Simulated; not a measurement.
Problem. Si2Mo (MoSi2 or CaC2 type, I4/mmm) is relaxed with the unnamed program at the PBE level (PAW). What lattice parameters of the conventional cell result?

Solution. a = 3.217 Å, c = 7.873 Å.

Problem. Give the free coordinates with the occupied sites.

Solution. In one choice of origin and axes:

```csv
atom,site,symmetry,x,y,z
Si,4e,4mm,0.0000,0.0000,0.3351
Mo,2a,4/mmm,0.0000,0.0000,0.0000
```

Problem. Is it a metal or does it have a gap at this level?

Solution. No gap at this level.

Measured, for comparison: a (Å) 3.205 [temperature not stated; as given in Orest Pavlosiuk, Przemysław Wojciech Swatek, Jian-Ping Wang et al., Physical review. B. (2022), arXiv:2202.05362] against 3.217; c (Å) 7.845 [temperature not stated; as given in Orest Pavlosiuk, Przemysław Wojciech Swatek, Jian-Ping Wang et al., Physical review. B. (2022), arXiv:2202.05362] against 7.873. The calculation is for a static lattice.

Symmetry was held in the PBE relaxation. The run is not spin-polarised. Spin–orbit coupling is left out wherever it is not named.

Potentials: the earlier of the program's two PAW sets.
